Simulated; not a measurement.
# B2H2 (singlet): the correlation ladder at scale of all distances = 2.009, 6-31G

Aim: climb from Hartree-Fock through coupled cluster and multireference methods for B2H2 (singlet) at one geometry and basis, and see what each rung misses.

Computed with an electronic-structure code, Gaussian basis. Level: 6-31G, core rule «outside noble gas», up to 2 orbitals frozen.

To be run: UHF; CCSD(T) on RHF; CCSD(T) on UHF; BCCD(T) on RHF; CISD; CCSDT(Q) on RHF; CCSDT(Q) on UHF; CISDTQ; CCSDTQ on RHF; CASSCF and MRCISD+Q, 2 electrons in 2 orbitals; CASSCF and NEVPT2, 2 electrons in 2 orbitals; CASSCF and MRCISD+Q, 8 electrons in 10 orbitals; CASSCF and NEVPT4(SD), 8 electrons in 10 orbitals; CASSCF and NEVPT2, 8 electrons in 10 orbitals; Full CI.

12 further runs of the same task are left out: 10 that didn't finish, 2 set aside as unsound or not needed.

**1. The geometry**

The geometry derives from a PBE0/def2-TZVP stationary point (not a proven minimum). All distances are scaled together.

4 atoms, charge 0, spin multiplicity 1.

Atoms are counted from 1 here; the program's logs count them from 0.

No contacts short enough for the rule that draws bonds.

Geometry (Å):

```tsv
atom	x (Å)	y (Å)	z (Å)
B1	0.00000	0.00000	1.53190
B2	0.00000	0.00000	-1.53190
H3	0.00000	0.00000	3.89395
H4	0.00000	0.00000	-3.89395
```

In the tables R marks a restricted determinant and U an unrestricted one; 'valence' is the active space of 8 electrons in 10 orbitals; 'pair' is the active space of 2 electrons in 2 orbitals; energies count from the table's Hartree-Fock row.

**2. UHF**

Input file in.yaml:

```yaml
crystal:
  periodic: [false, false, false]
  atoms:
    - {symbol: B, position_ang: [0.000000, 0.000000, 1.531903]}
    - {symbol: B, position_ang: [0.000000, 0.000000, -1.531903]}
    - {symbol: H, position_ang: [0.000000, 0.000000, 3.893952]}
    - {symbol: H, position_ang: [0.000000, 0.000000, -3.893952]}
basis:
  gaussian: {orbitals: 6-31G}
magnetization: {spin_polarized: true, initial_magnetization: 0}
hamiltonian: {xc: hf}
output: {orbitals: {seedname: orbitals}}
```

On the command line:

```sh
$ dft run in.yaml --threads 1 --pin off --events-out ev --progress --plain --max-ram 2393MiB
```

The program printed:

```text
Functional definition: HF
  name "HF"
  cite "Fock, Z. Phys. 61, 126 (1930) doi:10.1007/BF01340294"
  parent pbe
  exchange = exact_x
  correlation = 0
316 factors; integrals over basis functions are off by at most 1.5e-4 eV
mean field evaluation 1: about -1355.9891 eV, gradient 1.4e1 eV
mean field evaluation 2: about -1355.9897 eV, gradient 1.4e1 eV
mean field evaluation 4: about -1359.9726 eV, gradient 7.9e-1 eV
mean field evaluation 8: about -1359.9808 eV, gradient 1.1e-3 eV
mean field evaluation 16: about -1360.0197 eV, gradient 2.8e-1 eV
mean field evaluation 32: about -1361.4844 eV, gradient 9.2e-1 eV
mean field evaluation 64: about -1361.8138 eV, gradient 3.0e-2 eV
mean field evaluation 96: about -1361.5344 eV, gradient 3.9e-2 eV
mean field evaluation 128: about -1361.5853 eV, gradient 3.3e-1 eV
mean field evaluation 160: about -1360.9676 eV, gradient 3.5e0 eV
mean field evaluation 192: about -1357.3361 eV, gradient 8.4e0 eV
mean field evaluation 224: about -1360.6615 eV, gradient 1.2e-1 eV
mean field evaluation 256: about -1361.5149 eV, gradient 2.9e-1 eV
mean field evaluation 288: about -1359.9807 eV, gradient 2.3e-2 eV
mean field -1361.85966371 eV, -50.0474195399 hartree, gradient 1.9e-6 eV, S^2 1.463590; 14 other end points of the search recorded, 0 dependent functions left out
reference -1361.85966371 eV, -50.0474195399 hartree; 6, 6 occupied and 16, 16 virtual orbitals, 316 factors
Total energy: -1361.85966371 eV, -50.0474195399 hartree
```

Wall time 3.4 s (1 thread of Intel Xeon at 2.50GHz, shared host).

From the report: ⟨S²⟩ of the determinant 1.464 (pure singlet: 0.00). The determinant is far from a pure spin state, so its energy mixes those of several spin states (harmless only where they are near-degenerate, as at dissociation).

The unrestricted solution breaks the spin symmetry, so the restricted determinant is unstable here.

**3. CCSD(T) on RHF**

Changes to in.yaml since step 2:

```diff
@@ -9,4 +9,4 @@
   gaussian: {orbitals: 6-31G}
-magnetization: {spin_polarized: true, initial_magnetization: 0}
-hamiltonian: {xc: hf}
-output: {orbitals: {seedname: orbitals}}
+magnetization: {spin_polarized: false}
+correlation: {method: ccsd_t, electrons: outside_noble_gas}
+output: {forces: true}
```

Same command.

The program printed, shortened:

```text
Functional definition: HF
  name "HF"
  cite "Fock, Z. Phys. 61, 126 (1930) doi:10.1007/BF01340294"
  parent pbe
[...]
316 factors; integrals over basis functions are off by at most 1.5e-4 eV
[...]
mean field -1359.98075814 eV, -49.9783710337 hartree, gradient 2.4e-6 eV, S^2 0.000000; 0 other end points of the search recorded, 0 dependent functions left out; unrestricted orbitals would lower it
[...]
unrestricted determinant -1361.85966371 eV, -50.0474195398 hartree, S^2 1.4636
2 core orbitals not correlated: weight in the atoms' cores, before any rotation towards them, 1.000 or more for the frozen orbitals, at most 0.000 for the correlated occupied ones
reference -1359.98075814 eV, -49.9783710337 hartree; 4, 4 occupied and 16, 16 virtual orbitals, 316 factors
second order -3.06007477 eV of doubles, -0.00000000 eV of singles
cycle   1  -4.17349484 eV  change    -1.1e0 eV  update   1.6e-1
[...]
cycle  17  -5.39821310 eV  change    2.6e-7 eV  update   9.3e-7
perturbative correction -0.13418157 eV, -0.0049310816 hartree
[...]
Total energy: -1365.51315281 eV, -50.1816827876 hartree
Atom 0 at     0.000000     0.000000     1.531903 Å, force     0.000000     0.000000     1.869370 eV/Å
Atom 1 at     0.000000     0.000000    -1.531903 Å, force    -0.000000     0.000000    -1.869370 eV/Å
Atom 2 at     0.000000     0.000000     3.893952 Å, force    -0.000000     0.000000    -1.513850 eV/Å
Atom 3 at     0.000000     0.000000    -3.893952 Å, force     0.000000     0.000000     1.513850 eV/Å
Dipole moment:    -0.000000     0.000000    -0.000000 e Å
```

Wall time 4 s (1 thread of Intel Xeon at 2.50GHz, shared host).

From the report: correlation -5.5324 eV; T1 0.047; largest double amplitude 0.27.

**4. CCSD(T) on UHF**

Changes to in.yaml since step 3:

```diff
@@ -9,3 +9,3 @@
   gaussian: {orbitals: 6-31G}
-magnetization: {spin_polarized: false}
+magnetization: {spin_polarized: true, initial_magnetization: 0}
 correlation: {method: ccsd_t, electrons: outside_noble_gas}
```

The command is unchanged.

The program printed, shortened:

```text
Functional definition: HF
  name "HF"
  cite "Fock, Z. Phys. 61, 126 (1930) doi:10.1007/BF01340294"
  parent pbe
[...]
316 factors; integrals over basis functions are off by at most 1.5e-4 eV
[...]
mean field -1361.85966371 eV, -50.0474195399 hartree, gradient 2.9e-6 eV, S^2 1.463590; 46 other end points of the search recorded, 0 dependent functions left out
determinant -1361.85966371 eV, -50.0474195399 hartree, with singles and doubles -1365.11417276 eV, -50.1670205414 hartree
determinant -1361.81390983 eV, -50.0457381156 hartree, with singles and doubles -1364.54179961 eV, -50.1459862159 hartree
determinant -1361.64174315 eV, -50.0394111070 hartree, with singles and doubles -1364.50876376 eV, -50.1447721708 hartree
determinant -1361.56165625 eV, -50.0364679676 hartree, with singles and doubles -1363.89096199 eV, -50.1220683747 hartree
[...]
reference -1361.85966371 eV, -50.0474195399 hartree; 4, 4 occupied and 16, 16 virtual orbitals, 316 factors
second order -1.52832157 eV of doubles, -0.00000000 eV of singles
cycle   1  -3.41185951 eV  change    2.3e-6 eV  update   4.0e-6
[...]
cycle  13  -3.41181251 eV  change   -3.0e-9 eV  update   6.5e-8
perturbative correction -0.10530654 eV, -0.0038699440 hartree
WARN: the results are in doubt because among natural orbitals full CI differs from the method by -0.110 eV
[...]
Total energy: -1365.37678277 eV, -50.1766712811 hartree
Atom 0 at     0.000000     0.000000     1.531903 Å, force    -0.000000    -0.000000     2.252279 eV/Å
Atom 1 at     0.000000     0.000000    -1.531903 Å, force     0.000000     0.000000    -2.252279 eV/Å
Atom 2 at     0.000000     0.000000     3.893952 Å, force     0.000000     0.000000    -1.670984 eV/Å
Atom 3 at     0.000000     0.000000    -3.893952 Å, force     0.000000    -0.000000     1.670985 eV/Å
Dipole moment:     0.000000     0.000000    -0.000000 e Å
In doubt: among natural orbitals full CI differs from the method by -0.110 eV
```

Wall time 34 s (1 thread of Intel Xeon at 2.50GHz, shared host).

From the report: ⟨S²⟩ of the determinant 1.464 (pure singlet: 0.00); correlation -3.5171 eV; T1 0.117; largest double amplitude 0.20. The determinant is far from a pure spin state, so its energy mixes those of several spin states (harmless only where they are near-degenerate, as at dissociation). The program marks this result as in doubt; its last lines say why.

**5. BCCD(T) on RHF**

Changes to in.yaml since step 4:

```diff
@@ -9,4 +9,3 @@
   gaussian: {orbitals: 6-31G}
-magnetization: {spin_polarized: true, initial_magnetization: 0}
-correlation: {method: ccsd_t, electrons: outside_noble_gas}
-output: {forces: true}
+magnetization: {spin_polarized: false}
+correlation: {method: bccd_t, electrons: outside_noble_gas}
```

The command is unchanged.

The program printed, shortened:

```text
Functional definition: HF
  name "HF"
  cite "Fock, Z. Phys. 61, 126 (1930) doi:10.1007/BF01340294"
  parent pbe
[...]
316 factors; integrals over basis functions are off by at most 1.5e-4 eV
[...]
mean field -1359.98075814 eV, -49.9783710337 hartree, gradient 2.4e-6 eV, S^2 0.000000; 0 other end points of the search recorded, 0 dependent functions left out; unrestricted orbitals would lower it
[...]
unrestricted determinant -1361.85966371 eV, -50.0474195398 hartree, S^2 1.4636
2 core orbitals not correlated: weight in the atoms' cores, before any rotation towards them, 1.000 or more for the frozen orbitals, at most 0.000 for the correlated occupied ones
reference -1359.98075814 eV, -49.9783710337 hartree; 4, 4 occupied and 16, 16 virtual orbitals, 316 factors
second order -3.06007477 eV of doubles, -0.00000000 eV of singles
cycle   1  -4.22110410 eV  change    -1.2e0 eV  update   1.6e-1
[...]
cycle  14  -5.38432014 eV  change   -5.0e-6 eV  update   7.9e-6
perturbative correction -0.14439557 eV, -0.0053064393 hartree
Total energy: -1365.50947385 eV, -50.1815475884 hartree
```

It took 4.9 s on 1 thread of Intel Xeon at 2.50GHz, shared host.

From the report: correlation -5.5287 eV; largest double amplitude 0.27.

**6. CISD**

Changes to in.yaml since step 5:

```diff
@@ -9,3 +9,2 @@
   gaussian: {orbitals: 6-31G}
-magnetization: {spin_polarized: false}
-correlation: {method: bccd_t, electrons: outside_noble_gas}
+correlation: {active_space: {ras: {orbitals: [4, 0, 16], electrons: 8, max_holes: 2, max_particles: 2}, fixed_orbitals: true}}
```

The command is unchanged.

The program printed:

```text
Functional definition: HF
  name "HF"
  cite "Fock, Z. Phys. 61, 126 (1930) doi:10.1007/BF01340294"
  parent pbe
  exchange = exact_x
  correlation = 0
316 factors; integrals over basis functions are off by at most 1.5e-4 eV
mean field evaluation 1: about -1355.9891 eV, gradient 2.0e1 eV
mean field evaluation 2: about -1355.9897 eV, gradient 2.0e1 eV
mean field evaluation 4: about -1359.9726 eV, gradient 1.1e0 eV
mean field evaluation 8: about -1359.9808 eV, gradient 1.5e-3 eV
mean field -1359.98075814 eV, -49.9783710337 hartree, gradient 2.4e-6 eV, S^2 0.000000; 0 other end points of the search recorded, 0 dependent functions left out
reference -1359.98075814 eV, -49.9783710337 hartree; 6, 6 occupied and 16, 16 virtual orbitals, 316 factors
state -1364.47986422 eV, -50.1437101325 hartree
Total energy: -1364.47986422 eV, -50.1437101325 hartree
```

Run time: 0.71 s. Hardware: 1 thread of Intel Xeon at 2.50GHz, shared host.

From the report: 1,057 determinants.

**7. CCSDT(Q) on RHF**

Changes to in.yaml since step 6:

```diff
@@ -9,2 +9,3 @@
   gaussian: {orbitals: 6-31G}
-correlation: {active_space: {ras: {orbitals: [4, 0, 16], electrons: 8, max_holes: 2, max_particles: 2}, fixed_orbitals: true}}
+magnetization: {spin_polarized: false}
+correlation: {method: ccsdt_q, electrons: outside_noble_gas}
```

Same command.

The program printed, shortened:

```text
Functional definition: HF
  name "HF"
  cite "Fock, Z. Phys. 61, 126 (1930) doi:10.1007/BF01340294"
  parent pbe
[...]
489 factors; integrals over basis functions are off by at most 9.1e-8 eV
[...]
mean field -1359.98072432 eV, -49.9783697909 hartree, gradient 2.4e-6 eV, S^2 0.000000; 0 other end points of the search recorded, 0 dependent functions left out; unrestricted orbitals would lower it
[...]
unrestricted determinant -1361.85969706 eV, -50.0474207651 hartree, S^2 1.4636
2 core orbitals not correlated: weight in the atoms' cores, before any rotation towards them, 1.000 or more for the frozen orbitals, at most 0.000 for the correlated occupied ones
reference -1359.98072432 eV, -49.9783697909 hartree; 4, 4 occupied and 16, 16 virtual orbitals, 489 factors
second order -3.06012095 eV of doubles, -0.00000000 eV of singles
cycle   1  -4.17352687 eV  change    -1.1e0 eV  update   1.6e-1
[...]
cycle  27  -5.56640860 eV  change   -5.7e-8 eV  update   3.9e-7
perturbative correction 0.00582302 eV, 0.0002139920 hartree
Total energy: -1365.54130991 eV, -50.1827175419 hartree
```

It took 6 s on 1 thread of Intel Xeon at 2.50GHz, shared host.

From the report: correlation -5.5606 eV; T1 0.047; largest double amplitude 0.29.

**8. CCSDT(Q) on UHF**

Changes to in.yaml since step 7:

```diff
@@ -9,3 +9,3 @@
   gaussian: {orbitals: 6-31G}
-magnetization: {spin_polarized: false}
+magnetization: {spin_polarized: true, initial_magnetization: 0}
 correlation: {method: ccsdt_q, electrons: outside_noble_gas}
```

The command is unchanged.

The program printed, shortened:

```text
Functional definition: HF
  name "HF"
  cite "Fock, Z. Phys. 61, 126 (1930) doi:10.1007/BF01340294"
  parent pbe
[...]
489 factors; integrals over basis functions are off by at most 9.1e-8 eV
[...]
mean field -1361.85969707 eV, -50.0474207657 hartree, gradient 1.7e-6 eV, S^2 1.463596; 46 other end points of the search recorded, 0 dependent functions left out
determinant -1361.85969707 eV, -50.0474207657 hartree, with singles and doubles -1365.11415150 eV, -50.1670197600 hartree
determinant -1361.81395396 eV, -50.0457397375 hartree, with singles and doubles -1364.54181717 eV, -50.1459868614 hartree
determinant -1361.64177507 eV, -50.0394122798 hartree, with singles and doubles -1364.50876524 eV, -50.1447722253 hartree
determinant -1361.56177454 eV, -50.0364723148 hartree, with singles and doubles -1363.89108965 eV, -50.1220730659 hartree
[...]
determinant -1358.38204179 eV, -49.9196192912 hartree, with singles and doubles -1363.04337055 eV, -50.0909199638 hartree
determinant -1360.84647728 eV, -50.0101856252 hartree, with singles and doubles -1365.12398766 eV, -50.1673812323 hartree
determinant -1360.84647728 eV, -50.0101856252 hartree, with singles and doubles -1365.35518542 eV, -50.1758775933 hartree
determinant -1359.98072432 eV, -49.9783697909 hartree, with singles and doubles -1365.37453099 eV, -50.1765885299 hartree
2 core orbitals not correlated: weight in the atoms' cores, before any rotation towards them, 1.000 or more for the frozen orbitals, at most 0.000 for the correlated occupied ones
reference -1361.85969707 eV, -50.0474207657 hartree; 4, 4 occupied and 16, 16 virtual orbitals, 489 factors
second order -1.52832283 eV of doubles, -0.00000000 eV of singles
cycle   1  -2.16869339 eV  change   -6.4e-1 eV  update   1.0e-1
[...]
cycle  47  -3.63256835 eV  change   -1.5e-7 eV  update   7.9e-8
perturbative correction -0.01998030 eV, -0.0007342624 hartree
Total energy: -1365.51224573 eV, -50.1816494530 hartree
```

Run time: 42 s. Hardware: 1 thread of Intel Xeon at 2.50GHz, shared host.

From the report: ⟨S²⟩ of the determinant 1.464 (pure singlet: 0.00); correlation -3.6525 eV; T1 0.142; largest double amplitude 0.23. The determinant is far from a pure spin state, so its energy mixes those of several spin states (harmless only where they are near-degenerate, as at dissociation).

**9. CISDTQ**

Changes to in.yaml since step 8:

```diff
@@ -9,3 +9,2 @@
   gaussian: {orbitals: 6-31G}
-magnetization: {spin_polarized: true, initial_magnetization: 0}
-correlation: {method: ccsdt_q, electrons: outside_noble_gas}
+correlation: {active_space: {ras: {orbitals: [4, 0, 16], electrons: 8, max_holes: 4, max_particles: 4}, fixed_orbitals: true}}
```

The command is unchanged.

The program printed:

```text
Functional definition: HF
  name "HF"
  cite "Fock, Z. Phys. 61, 126 (1930) doi:10.1007/BF01340294"
  parent pbe
  exchange = exact_x
  correlation = 0
316 factors; integrals over basis functions are off by at most 1.5e-4 eV
mean field evaluation 1: about -1355.9891 eV, gradient 2.0e1 eV
mean field evaluation 2: about -1355.9897 eV, gradient 2.0e1 eV
mean field evaluation 4: about -1359.9726 eV, gradient 1.1e0 eV
mean field evaluation 8: about -1359.9808 eV, gradient 1.5e-3 eV
mean field -1359.98075814 eV, -49.9783710337 hartree, gradient 2.4e-6 eV, S^2 0.000000; 0 other end points of the search recorded, 0 dependent functions left out
reference -1359.98075814 eV, -49.9783710337 hartree; 6, 6 occupied and 16, 16 virtual orbitals, 316 factors
state -1365.43119753 eV, -50.1786709868 hartree
Total energy: -1365.43119753 eV, -50.1786709868 hartree
```

Run time: 9 s. Hardware: 1 thread of Intel Xeon at 2.50GHz, shared host.

From the report: 123,737 determinants.

**10. CCSDTQ on RHF**

Changes to in.yaml since step 9:

```diff
@@ -9,2 +9,3 @@
   gaussian: {orbitals: 6-31G}
-correlation: {active_space: {ras: {orbitals: [4, 0, 16], electrons: 8, max_holes: 4, max_particles: 4}, fixed_orbitals: true}}
+magnetization: {spin_polarized: false}
+correlation: {method: ccsdtq, electrons: outside_noble_gas}
```

Same command.

The program printed, shortened:

```text
Functional definition: HF
  name "HF"
  cite "Fock, Z. Phys. 61, 126 (1930) doi:10.1007/BF01340294"
  parent pbe
[...]
489 factors; integrals over basis functions are off by at most 9.1e-8 eV
[...]
mean field -1359.98072432 eV, -49.9783697909 hartree, gradient 2.4e-6 eV, S^2 0.000000; 0 other end points of the search recorded, 0 dependent functions left out; unrestricted orbitals would lower it
[...]
unrestricted determinant -1361.85969706 eV, -50.0474207651 hartree, S^2 1.4636
2 core orbitals not correlated: weight in the atoms' cores, before any rotation towards them, 1.000 or more for the frozen orbitals, at most 0.000 for the correlated occupied ones
reference -1359.98072432 eV, -49.9783697909 hartree; 4, 4 occupied and 16, 16 virtual orbitals, 489 factors
second order -3.06012095 eV of doubles, -0.00000000 eV of singles
cycle   1  -4.17352496 eV  change    -1.1e0 eV  update   1.6e-1
[...]
cycle  44  -5.55701132 eV  change    1.8e-8 eV  update   5.9e-7
Total energy: -1365.53773564 eV, -50.1825861900 hartree
```

Run time: 31 s. Hardware: 1 thread of Intel Xeon at 2.50GHz, shared host.

From the report: correlation -5.5570 eV; T1 0.047; largest double amplitude 0.29.

**11. CASSCF and MRCISD+Q, 2 electrons in 2 orbitals**

Changes to in.yaml since step 10:

```diff
@@ -9,3 +9,2 @@
   gaussian: {orbitals: 6-31G}
-magnetization: {spin_polarized: false}
-correlation: {method: ccsdtq, electrons: outside_noble_gas}
+correlation: {method: fic_mrcisd_q, electrons: outside_noble_gas, active_space: {window: {electrons: 2, orbitals: 2}}}
```

The command is unchanged.

The program printed, shortened:

```text
Functional definition: HF
  name "HF"
  cite "Fock, Z. Phys. 61, 126 (1930) doi:10.1007/BF01340294"
  parent pbe
[...]
316 factors; integrals over basis functions are off by at most 1.5e-4 eV
[...]
mean field -1359.98075814 eV, -49.9783710337 hartree, gradient 2.4e-6 eV, S^2 0.000000; 0 other end points of the search recorded, 0 dependent functions left out; unrestricted orbitals would lower it
reference -1359.98075814 eV, -49.9783710337 hartree; 6, 6 occupied and 16, 16 virtual orbitals, 316 factors
state -1361.45205084 eV, -50.0324400431 hartree
contracted CI cycle   1: correlation 0.00000000 eV, 0.0000000000 hartree, residual 9.14e0 eV
contracted CI cycle   2: correlation -3.21821174 eV, -0.1182671001 hartree, residual 2.83e0 eV
contracted CI cycle   3: correlation -3.48564688 eV, -0.1280951603 hartree, residual 9.48e-1 eV
[...]
contracted CI cycle   8: correlation -4.10535680 eV, -0.1508690798 hartree, residual 5.22e-2 eV
contracted CI cycle   9: correlation -4.10545562 eV, -0.1508727114 hartree, residual 2.44e-2 eV
contracted CI cycle  10: correlation -4.10547408 eV, -0.1508733898 hartree, residual 1.11e-2 eV
contracted CI cycle  11: correlation -4.10547825 eV, -0.1508735430 hartree, residual 4.40e-3 eV
contracted CI cycle  12: correlation -4.10547883 eV, -0.1508735643 hartree, residual 1.93e-3 eV
contracted CI cycle  13: correlation -4.10547895 eV, -0.1508735685 hartree, residual 7.85e-4 eV
contracted CI cycle  14: correlation -4.10547897 eV, -0.1508735693 hartree, residual 3.71e-4 eV
contracted CI cycle  15: correlation -4.10547897 eV, -0.1508735695 hartree, residual 1.74e-4 eV
state -1360.53264324 eV, -49.9986524368 hartree; corrected -1365.69479674 eV, -50.1883580790 hartree
state -1361.45205084 eV, -50.0324400431 hartree; corrected -1365.70572756 eV, -50.1887597792 hartree
Total energy: -1365.70572756 eV, -50.1887597792 hartree
```

It took 1.8 s on 1 thread of Intel Xeon at 2.50GHz, shared host.

From the report: 4 determinants; active occupations 1.73, 0.27.

**12. CASSCF and NEVPT2, 2 electrons in 2 orbitals**

Changes to in.yaml since step 11:

```diff
@@ -9,2 +9,2 @@
   gaussian: {orbitals: 6-31G}
-correlation: {method: fic_mrcisd_q, electrons: outside_noble_gas, active_space: {window: {electrons: 2, orbitals: 2}}}
+correlation: {method: sc_nevpt2, electrons: outside_noble_gas, active_space: {window: {electrons: 2, orbitals: 2}}}
```

Launched as before.

The program printed, shortened:

```text
Functional definition: HF
  name "HF"
  cite "Fock, Z. Phys. 61, 126 (1930) doi:10.1007/BF01340294"
  parent pbe
[...]
316 factors; integrals over basis functions are off by at most 1.5e-4 eV
[...]
mean field -1359.98075814 eV, -49.9783710337 hartree, gradient 2.4e-6 eV, S^2 0.000000; 0 other end points of the search recorded, 0 dependent functions left out; unrestricted orbitals would lower it
reference -1359.98075814 eV, -49.9783710337 hartree; 6, 6 occupied and 16, 16 virtual orbitals, 316 factors
state -1361.45205084 eV, -50.0324400431 hartree
state -1361.45205084 eV, -50.0324400431 hartree; corrected -1363.64406209 eV, -50.1129949706 hartree
state -1360.53264324 eV, -49.9986524368 hartree
state -1360.53264324 eV, -49.9986524368 hartree; corrected -1363.13534016 eV, -50.0942997846 hartree
state -1361.45205084 eV, -50.0324400431 hartree; corrected -1363.64406209 eV, -50.1129949706 hartree
Total energy: -1363.64406209 eV, -50.1129949706 hartree
```

Run time: 0.94 s. Hardware: 1 thread of Intel Xeon at 2.50GHz, shared host.

From the report: 4 determinants; active occupations 1.73, 0.27.

(Part 1 of 2 ends here.)
